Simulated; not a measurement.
In PBE in a plane-wave PAW code, Zr₂Cu in the MoSi2 or CaC2 type structure (I4/mmm) relaxes to a = 3.231 Å, c = 11.203 Å. Cu has 8 nearest neighbours from 2.86 Å (cubic). Its formation energy from the elements is -146 meV/atom, with no fitted shifts.

Electronic character: metallic (no gap).

Measured, for comparison: ΔH_f (eV/atom) -0.11 [room temperature; 298 K; as given in Amanda Wang, Ryan Kingsbury, Matthew McDermott et al., Scientific Reports (2021), doi:10.1038/s41598-021-94550-5] against -0.15. The calculation is for a static lattice.

The first step of the workflow began from a Materials Project structure, measured or hypothetical; the Crystallography Open Database files this formula in space group No. 139, but the cells were not matched. Whether it is the stable phase at ambient conditions was not checked. Symmetry was held in the PBE relaxation; whether a distortion lowers the energy is not shown. No spin polarisation was allowed. Axis ratios of metals converge slowly with the k-mesh, so a and c are less sure than the volume. The references are the lowest solids computed at this level, not always the standard phases. Scalar-relativistic: spin–orbit coupling is off unless named, which matters more the heavier the elements.

Potentials: the later of the program's two PAW sets.
